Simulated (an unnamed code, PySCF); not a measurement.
System: C2F4, charge 0, singlet. C2F4 (1,1,2,2-tetrafluoroethene, SMILES FC(F)=C(F)F).
B3LYP-D3(BJ)/def2-TZVP minimum from the unnamed code:
```xyz
6

C      0.0032     0.0064     0.6604
C     -0.0032    -0.0064    -0.6604
F      0.0249     1.1143     1.3758
F     -0.0115    -1.0873     1.3975
F      0.0115     1.0873    -1.3975
F     -0.0249    -1.1143    -1.3758
```
Charge 0, spin multiplicity 1.

Wanted: enthalpy of formation at 298 K (by atomisation, with ideal-gas terms from PySCF's Hessian at B3LYP-D3(BJ)/def2-TZVP and the atoms' measured values of the G2/97 table; no spin-orbit terms), in kcal/mol. UHF or UKS for unpaired electrons; spin-orbit terms are left out. CBS(X,Y): correlation extrapolated as X^-3, Hartree-Fock from the larger set. A bracket is a step between two methods taken in the basis named. The functionals are non-relativistic, so their misses hold any scalar relativity. Double hybrids freeze cores in their MP2 part. '+ core + X2C': CCSD(T) terms for core correlation (cc-pwCVTZ) and scalar relativity (cc-pVTZ-DK).

Measured: -157.4 kcal/mol, -658.6 kJ/mol (G2/97 table in ASE (Curtiss et al.)); atomic spin-orbit terms, which the calculations lack, would raise the computed values.

What does PBE/def2-TZVPD (unnamed code) give here, and how do the other levels compare?

PBE gives -203.5 kcal/mol, 46.1 kcal/mol below it. Errors of the others: r2SCAN/def2-TZVPD (unnamed code) -12.7; B3LYP/def2-TZVPD (unnamed code) 1.0; PBE0/def2-TZVPD (unnamed code) -12.0; wB97M-V/def2-TZVPD (unnamed code) -8.2; B2PLYP/def2-TZVPD (unnamed code) 1.2; CCSD(T)/CBS(cc-pVTZ,cc-pVQZ) + core + X2C (unnamed code) -4.7; CCSD(T)/CBS(cc-pVTZ,cc-pVQZ) + [CCSDT(Q) - CCSD(T)]/cc-pVDZ + core + X2C (unnamed code) -5.9 kcal/mol. Nearer than PBE: r2SCAN/def2-TZVPD, B3LYP/def2-TZVPD, PBE0/def2-TZVPD, wB97M-V/def2-TZVPD, B2PLYP/def2-TZVPD, CCSD(T)/CBS(cc-pVTZ,cc-pVQZ) + core + X2C, CCSD(T)/CBS(cc-pVTZ,cc-pVQZ) + [CCSDT(Q) - CCSD(T)]/cc-pVDZ + core + X2C. The highest level lies 5.9 kcal/mol below the tabulated value, and the missing spin-orbit terms explain only part of that. C2F4 is rigid and closed-shell, so another conformer or state is no likely cause; the tabulated value itself may be too high. The small errors of B3LYP and B2PLYP are therefore no proof of accuracy here.
